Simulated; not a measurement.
According to LDA in a plane-wave PAW code, MgI2 in the CdI2 type structure (P-3m1) relaxes to a = 4.076 Å, c = 6.689 Å. Mg has 6 nearest neighbours from 2.88 Å (octahedral); I has 3 nearest neighbours from 2.88 Å (trigonal pyramidal). Its formation energy from the elements is -1.07 eV/atom, with no fitted shifts.

It is gapped at this level: 3.30 eV (indirect). Electrons at the band edge weigh 0.25, 0.64, 0.64 mₑ (principal values). The hole mass is 0.20, 2.9, 2.9 mₑ (principal values).

An equation-of-state fit gives a bulk modulus of 16.7 GPa. The relaxed-ion elastic constants in GPa are C11 = 51.5, C12 = 15.3, C13 = 7.9, C14 = -1.4, C33 = 23.7, C44 = 6.3. The elastic constants imply a Debye temperature near 158 K. Perturbation theory gives ε∞ = 4.75 (xx = yy), 4.32 (zz). Letting the ions move raises it to ε0 = 8.88 (xx = yy), 5.19 (zz). Born charges are Mg +2.19, I -1.10 e. The phonon dispersion is stable (no imaginary branch). Without the LO–TO term the highest mode at Γ lies at 269 cm⁻¹.

Measured, for comparison: ΔH_f (eV/atom) -1.27 [room temperature; 298 K; as given in Amanda Wang, Ryan Kingsbury, Matthew McDermott et al., Scientific Reports (2021), doi:10.1038/s41598-021-94550-5] against -1.07. The calculation is for a static lattice.

The cell was relaxed with LDA under the symmetry of its start. A crystal of weakly bound layers computed without a dispersion correction: the cell and the soft elastic constants depend strongly on that. The references are the lowest solids computed at this level, not always the standard phases. Spin–orbit coupling is left out wherever it is not named.

Potentials: the later of the program's two PAW sets.
